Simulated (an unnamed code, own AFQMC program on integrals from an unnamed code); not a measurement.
# BC (doublet): quantum Monte Carlo beside coupled cluster at distance B1–C2 = 1.659 Å, 6-31G

How near does AFQMC come to the top of the ladder for BC (doublet)?

Method: 6-31G, frozen cores; program: unnamed code, Gaussian basis, and an in-house AFQMC program on its integrals; all values are calculated.

Plan: Full CI; PBE (unrestricted); r2SCAN (unrestricted); PBE0 (unrestricted); B3LYP (unrestricted); wB97M-V (unrestricted); B2PLYP (unrestricted); CCSD(T) on UHF; Full CI; Full CI (quartet); CCSDT(Q) on UHF; CCSDTQ on UHF; Phaseless AFQMC, CISD trial on UHF; Phaseless AFQMC, single-determinant trial on UHF; CCSD(T) on ROHF; Full CI; CCSDT(Q) on ROHF; CCSDTQ on ROHF; Phaseless AFQMC, single-determinant trial on ROHF; Phaseless AFQMC, first-order trial on ROHF.

10 further runs of the same task are left out: 1 for a known fault of the program, 9 that didn't finish.

## 1. The system

The geometry derives from a PBE0/def2-TZVP stationary point (not a proven minimum). One bond is set to the value named and the two fragments are kept rigid.

2 atoms, charge 0, spin multiplicity 2.

Atoms are counted from 1 here; the program's logs count them from 0.

Bond lengths: B1–C2 1.659 Å.

## 2. Full CI

File in.yaml:

```yaml
crystal:
  periodic: [false, false, false]
  atoms:
    - {symbol: B, position_ang: [0.000000, 0.000000, 0.000000]}
    - {symbol: C, position_ang: [0.000000, 0.000000, 1.659000]}
basis:
  gaussian: {orbitals: 6-31G}
magnetization: {spin_polarized: false, initial_magnetization: 1}
correlation: {method: fci, electrons: outside_noble_gas}
```

Launch:

```sh
> dft run in.yaml --threads 1 --pin off --events-out ev --progress --plain --max-ram 24576MiB --backend cuda --devices 0, --max-vram 18GiB
```

The log of the run (excerpt; [...] marks lines left out):

```text
Functional definition: HF
  name "HF"
  cite "Fock, Z. Phys. 61, 126 (1930) doi:10.1007/BF01340294"
  parent pbe
[...]
403 factors; integrals over basis functions are off by at most 9.7e-8 eV
[...]
mean field -1693.07598692 eV, -62.2193949112 hartree, gradient 1.0e-6 eV, S^2 0.750000; 16 other end points of the search recorded, 0 dependent functions left out
[...]
determinant -1693.07598692 eV, -62.2193949112 hartree, with singles and doubles -1696.20688922 eV, -62.3344534486 hartree
determinant -1692.71889964 eV, -62.2062721957 hartree, with singles and doubles -1696.69346634 eV, -62.3523348279 hartree
[...]
determinant -1691.79704350 eV, -62.1723946075 hartree, with singles and doubles -1697.06185612 eV, -62.3658729025 hartree
unrestricted determinant -1694.51452784 eV, -62.2722603151 hartree, S^2 2.3615
2 core orbitals not correlated: weight in the atoms' cores, before any rotation towards them, 1.000 or more for the frozen orbitals, at most 0.000 for the correlated occupied ones
reference -1693.07598692 eV, -62.2193949112 hartree; 4, 3 occupied and 12, 13 virtual orbitals, 403 factors
state -1697.55251204 eV, -62.3839041752 hartree
2 core orbitals not correlated: weight in the atoms' cores, before any rotation towards them, 1.000 or more for the frozen orbitals, at most 0.000 for the correlated occupied ones
state -1697.55614712 eV, -62.3840377618 hartree
Total energy: -1697.55614712 eV, -62.3840377618 hartree
```

Run time: 69 s. Hardware: 1 × NVIDIA H100 80GB HBM3 with 1 thread of AMD EPYC 7R13 (Zen 3), shared host; peak host memory 1.5 GiB.

From the report: 254,800 determinants, symmetry B2.

## 3. PBE (unrestricted)

File in.yaml:

```yaml
crystal:
  periodic: [false, false, false]
  atoms:
    - {symbol: B, position_ang: [0.000000, 0.000000, 0.000000]}
    - {symbol: C, position_ang: [0.000000, 0.000000, 1.659000]}
basis:
  gaussian: {orbitals: 6-31G}
magnetization: {spin_polarized: true, initial_magnetization: 1}
hamiltonian: {xc: {name: PBE}}
output: {orbitals: {seedname: orbitals}}
```

Launch:

```sh
> dft run in.yaml --threads 1 --pin off --events-out ev --progress --plain --max-ram 8192MiB --backend cpu
```

The log of the run (excerpt; [...] marks lines left out):

```text
Functional definition: PBE
  name "PBE"
  cite "Perdew, Burke & Ernzerhof, Phys. Rev. Lett. 77, 3865 (1996) doi:10.1103/PhysRevLett.77.3865"
  parent pbe
[...]
253 factors; integrals over basis functions are off by at most 1.4e-4 eV
[...]
mean field -1701.66772464 eV, -62.5351354485 hartree, gradient 4.9e-6 eV, S^2 1.758505; 16 other end points of the search recorded, 0 dependent functions left out
reference -1701.66774779 eV, -62.5351362995 hartree; 6, 5 occupied and 12, 13 virtual orbitals, 253 factors
Total energy: -1701.66774779 eV, -62.5351362995 hartree
```

Run time: 2.4 s. Hardware: 1 thread of AMD EPYC 7R13 (Zen 3), shared host; peak memory 1.5 GiB.

From the report: ⟨S²⟩ of the determinant 1.759 (pure doublet: 0.75). The determinant is far from a pure spin state, so its energy mixes those of several spin states (harmless only where they are near-degenerate, as at dissociation).

## 4. r2SCAN (unrestricted)

Changes to in.yaml since step 3:

```diff
@@ -8,3 +8,2 @@
 magnetization: {spin_polarized: true, initial_magnetization: 1}
-hamiltonian: {xc: {name: PBE}}
-output: {orbitals: {seedname: orbitals}}
+hamiltonian: {xc: {name: r2SCAN}}
```

Same command.

The log of the run (excerpt; [...] marks lines left out):

```text
Functional definition: r2SCAN
  name "r2SCAN"
  cite "Furness, Kaplan, Ning, Perdew & Sun, J. Phys. Chem. Lett. 11, 8208 (2020) doi:10.1021/acs.jpclett.0c02405"
  cite "Furness, Kaplan, Ning, Perdew & Sun, J. Phys. Chem. Lett. 11, 9248 (2020) doi:10.1021/acs.jpclett.0c03077"
  parent r2scan
[...]
253 factors; integrals over basis functions are off by at most 1.4e-4 eV
[...]
mean field -1703.03293855 eV, -62.5853061345 hartree, gradient 9.3e-6 eV, S^2 1.793515; 15 other end points of the search recorded, 0 dependent functions left out
reference -1703.03294432 eV, -62.5853063465 hartree; 6, 5 occupied and 12, 13 virtual orbitals, 253 factors
Total energy: -1703.03294432 eV, -62.5853063465 hartree
```

It took 4.2 s on 1 thread of AMD EPYC 7R13 (Zen 3), shared host; peak memory 1.5 GiB.

From the report: ⟨S²⟩ of the determinant 1.794 (pure doublet: 0.75). The determinant is far from a pure spin state, so its energy mixes those of several spin states (harmless only where they are near-degenerate, as at dissociation).

## 5. PBE0 (unrestricted)

Changes to in.yaml since step 4:

```diff
@@ -8,2 +8,3 @@
 magnetization: {spin_polarized: true, initial_magnetization: 1}
-hamiltonian: {xc: {name: r2SCAN}}
+hamiltonian: {xc: {name: PBE0}}
+output: {orbitals: {seedname: orbitals}}
```

The command is unchanged.

The log of the run (excerpt; [...] marks lines left out):

```text
Functional definition: PBE0
  name "PBE0"
  cite "Adamo & Barone, J. Chem. Phys. 110, 6158 (1999) doi:10.1063/1.478522"
  cite "Perdew, Burke & Ernzerhof, Phys. Rev. Lett. 77, 3865 (1996) doi:10.1103/PhysRevLett.77.3865"
  parent pbe
[...]
253 factors; integrals over basis functions are off by at most 1.4e-4 eV
[...]
mean field -1701.70840215 eV, -62.5366303198 hartree, gradient 8.8e-6 eV, S^2 1.774553; 10 other end points of the search recorded, 0 dependent functions left out
reference -1701.70841973 eV, -62.5366309657 hartree; 6, 5 occupied and 12, 13 virtual orbitals, 253 factors
Total energy: -1701.70841973 eV, -62.5366309657 hartree
```

It took 1.6 s on 1 thread of AMD EPYC 7R13 (Zen 3), shared host; peak memory 1.5 GiB.

From the report: ⟨S²⟩ of the determinant 1.775 (pure doublet: 0.75). The determinant is far from a pure spin state, so its energy mixes those of several spin states (harmless only where they are near-degenerate, as at dissociation).

## 6. B3LYP (unrestricted)

Changes to in.yaml since step 5:

```diff
@@ -8,3 +8,2 @@
 magnetization: {spin_polarized: true, initial_magnetization: 1}
-hamiltonian: {xc: {name: PBE0}}
-output: {orbitals: {seedname: orbitals}}
+hamiltonian: {xc: {name: B3LYP}}
```

Same command.

The log of the run (excerpt; [...] marks lines left out):

```text
Functional definition: B3LYP
  name "B3LYP"
  cite "Stephens, Devlin, Chabalowski & Frisch, J. Phys. Chem. 98, 11623 (1994) doi:10.1021/j100096a001"
  cite "Becke, Phys. Rev. A 38, 3098 (1988) doi:10.1103/PhysRevA.38.3098"
  cite "Lee, Yang & Parr, Phys. Rev. B 37, 785 (1988) doi:10.1103/PhysRevB.37.785"
  cite "Vosko, Wilk & Nusair, Can. J. Phys. 58, 1200 (1980) doi:10.1139/p80-159"
[...]
253 factors; integrals over basis functions are off by at most 1.4e-4 eV
[...]
mean field -1704.19543218 eV, -62.6280269875 hartree, gradient 3.6e-6 eV, S^2 1.764356; 12 other end points of the search recorded, 0 dependent functions left out
reference -1704.19560689 eV, -62.6280334081 hartree; 6, 5 occupied and 12, 13 virtual orbitals, 253 factors
Total energy: -1704.19560689 eV, -62.6280334081 hartree
```

It took 2.2 s on 1 thread of AMD EPYC 7R13 (Zen 3), shared host; peak memory 1.5 GiB.

From the report: ⟨S²⟩ of the determinant 1.764 (pure doublet: 0.75). The determinant is far from a pure spin state, so its energy mixes those of several spin states (harmless only where they are near-degenerate, as at dissociation).

## 7. wB97M-V (unrestricted)

Changes to in.yaml since step 6:

```diff
@@ -8,2 +8,3 @@
 magnetization: {spin_polarized: true, initial_magnetization: 1}
-hamiltonian: {xc: {name: B3LYP}}
+hamiltonian: {xc: {name: wB97M-V}}
+output: {orbitals: {seedname: orbitals}}
```

Launched as before.

The log of the run (excerpt; [...] marks lines left out):

```text
Functional definition: wB97M-V
  name "wB97M-V"
  cite "Mardirossian & Head-Gordon, J. Chem. Phys. 144, 214110 (2016) doi:10.1063/1.4952647"
  cite "Becke, J. Chem. Phys. 107, 8554 (1997) doi:10.1063/1.475007"
  cite "Vydrov & Van Voorhis, J. Chem. Phys. 133, 244103 (2010) doi:10.1063/1.3521275"
  # Of w^i u^j: cxij and so on, Table III.
[...]
  gx(w, u) = 1 - cx + cx01*u + cx10*w
[...]
253 factors; integrals over basis functions are off by at most 1.4e-4 eV
78 factors; integrals over basis functions are off by at most 9.8e-6 eV
[...]
mean field -1703.11245213 eV, -62.5882282046 hartree, gradient 1.4e-6 eV, S^2 1.758070; 6 other end points of the search recorded, 0 dependent functions left out
reference -1703.11247355 eV, -62.5882289918 hartree; 6, 5 occupied and 12, 13 virtual orbitals, 253 factors
Total energy: -1703.11247355 eV, -62.5882289918 hartree
```

It took 3.1 s on 1 thread of AMD EPYC 7R13 (Zen 3), shared host; peak memory 1.5 GiB.

From the report: ⟨S²⟩ of the determinant 1.758 (pure doublet: 0.75). The determinant is far from a pure spin state, so its energy mixes those of several spin states (harmless only where they are near-degenerate, as at dissociation).

## 8. B2PLYP (unrestricted)

Changes to in.yaml since step 7:

```diff
@@ -8,3 +8,3 @@
 magnetization: {spin_polarized: true, initial_magnetization: 1}
-hamiltonian: {xc: {name: wB97M-V}}
-output: {orbitals: {seedname: orbitals}}
+hamiltonian: {xc: {name: B2PLYP}}
+correlation: {electrons: outside_noble_gas}
```

Launched as before.

The log of the run (excerpt; [...] marks lines left out):

```text
Functional definition: B2PLYP
  name "B2PLYP"
  cite "Grimme, J. Chem. Phys. 124, 034108 (2006) doi:10.1063/1.2148954"
  cite "Becke, Phys. Rev. A 38, 3098 (1988) doi:10.1103/PhysRevA.38.3098"
  cite "Lee, Yang & Parr, Phys. Rev. B 37, 785 (1988) doi:10.1103/PhysRevB.37.785"
[...]
253 factors; integrals over basis functions are off by at most 1.4e-4 eV
[...]
mean field -1700.81392931 eV, -62.5037590490 hartree, gradient 2.1e-6 eV, S^2 1.884567; 13 other end points of the search recorded, 0 dependent functions left out
2 core orbitals not correlated: weight in the atoms' cores, before any rotation towards them, 1.000 or more for the frozen orbitals, at most 0.000 for the correlated occupied ones
reference -1700.81404277 eV, -62.5037632186 hartree; 4, 3 occupied and 12, 13 virtual orbitals, 253 factors
second order -2.90581562 eV of doubles, -0.00000000 eV of singles
Total energy: -1701.59861299 eV, -62.5325956423 hartree
```

Wall time 1.6 s (1 thread of AMD EPYC 7R13 (Zen 3), shared host); peak memory 1.5 GiB.

From the report: ⟨S²⟩ of the determinant 1.885 (pure doublet: 0.75). The determinant is far from a pure spin state, so its energy mixes those of several spin states (harmless only where they are near-degenerate, as at dissociation).

## 9. CCSD(T) on UHF

Changes to in.yaml since step 8:

```diff
@@ -8,3 +8,2 @@
 magnetization: {spin_polarized: true, initial_magnetization: 1}
-hamiltonian: {xc: {name: B2PLYP}}
-correlation: {electrons: outside_noble_gas}
+correlation: {method: ccsd_t, electrons: outside_noble_gas, hamiltonian_folder: ham}
```

Launch:

```sh
> dft run in.yaml --threads 1 --pin off --events-out ev --progress --plain --max-ram 24576MiB --backend cuda --devices 0, --max-vram 18GiB
```

The log of the run (excerpt; [...] marks lines left out):

```text
Functional definition: HF
  name "HF"
  cite "Fock, Z. Phys. 61, 126 (1930) doi:10.1007/BF01340294"
  parent pbe
[...]
253 factors; integrals over basis functions are off by at most 1.4e-4 eV
[...]
mean field -1694.51448673 eV, -62.2722588040 hartree, gradient 1.6e-6 eV, S^2 2.361383; 22 other end points of the search recorded, 0 dependent functions left out
determinant -1694.51448673 eV, -62.2722588040 hartree, with singles and doubles -1696.99079143 eV, -62.3632613233 hartree
[...]
second order -2.44306233 eV of doubles, -0.00000000 eV of singles
cycle   1  -3.57705978 eV  change   -2.0e-6 eV  update   2.9e-6
perturbative correction -0.33429277 eV, -0.0122850328 hartree
WARN: in the space of 8 natural orbitals, full CI finds another state of this spin 0.497 eV below this run's state, or below the method's energy where it doesn't find this run's state
WARN: the results are in doubt because among natural orbitals full CI differs from the method by +0.852 eV
Total energy: -1697.80366290 eV, -62.3931337987 hartree
In doubt: among natural orbitals full CI differs from the method by +0.852 eV
```

Run time: 35 s. Hardware: 1 × NVIDIA H100 80GB HBM3 with 1 thread of AMD EPYC 7R13 (Zen 3), shared host; peak host memory 1.5 GiB.

From the report: ⟨S²⟩ of the determinant 1.785 (pure doublet: 0.75); correlation -3.9114 eV; T1 0.046; largest double amplitude 0.25. The determinant is far from a pure spin state, so its energy mixes those of several spin states (harmless only where they are near-degenerate, as at dissociation). The program marks this result as in doubt; its last lines say why.

This run also writes the integrals to the folder ham.

## 10. Full CI

File in.yaml:

```yaml
hamiltonian:
  integrals:
    folder: ../ham
correlation: {method: fci}
```

Same command.

The log of the run:

```text
Functional definition: HF
  name "HF"
  cite "Fock, Z. Phys. 61, 126 (1930) doi:10.1007/BF01340294"
  parent pbe
  exchange = exact_x
  correlation = 0
reference -1693.89231034 eV, -62.2493942436 hartree; 4, 3 occupied and 12, 13 virtual orbitals, 253 factors
state -1698.37605715 eV, -62.4141688994 hartree
Total energy: -1698.37605715 eV, -62.4141688994 hartree
```

Run time: 10 s. Hardware: 1 × NVIDIA H100 80GB HBM3 with 1 thread of AMD EPYC 7R13 (Zen 3), shared host; peak host memory 1.5 GiB.

From the report: 1,019,200 determinants.

## 11. Full CI (quartet)

File in.yaml:

```yaml
crystal:
  periodic: [false, false, false]
  atoms:
    - {symbol: B, position_ang: [0.000000, 0.000000, 0.000000]}
    - {symbol: C, position_ang: [0.000000, 0.000000, 1.659000]}
basis:
  gaussian: {orbitals: 6-31G}
magnetization: {spin_polarized: false, initial_magnetization: 3}
correlation: {method: fci, electrons: outside_noble_gas}
```

Launched as before.

The log of the run (excerpt; [...] marks lines left out):

```text
Functional definition: HF
  name "HF"
  cite "Fock, Z. Phys. 61, 126 (1930) doi:10.1007/BF01340294"
  parent pbe
[...]
403 factors; integrals over basis functions are off by at most 9.7e-8 eV
[...]
mean field -1694.98784644 eV, -62.2896544525 hartree, gradient 2.7e-6 eV, S^2 3.750000; 4 other end points of the search recorded, 0 dependent functions left out
[...]
determinant -1692.48179304 eV, -62.1975586887 hartree, with singles and doubles -1696.27551057 eV, -62.3369752366 hartree
2 core orbitals not correlated: weight in the atoms' cores, before any rotation towards them, 1.000 or more for the frozen orbitals, at most 0.000 for the correlated occupied ones
reference -1694.98784644 eV, -62.2896544525 hartree; 5, 2 occupied and 11, 14 virtual orbitals, 403 factors
state -1698.37547920 eV, -62.4141476605 hartree
Total energy: -1698.37547920 eV, -62.4141476605 hartree
```

Wall time 15 s (1 × NVIDIA H100 80GB HBM3 with 1 thread of AMD EPYC 7R13 (Zen 3), shared host); peak host memory 1.5 GiB.

From the report: 132,480 determinants, symmetry A2.

(Part 1 of 3 ends here.)
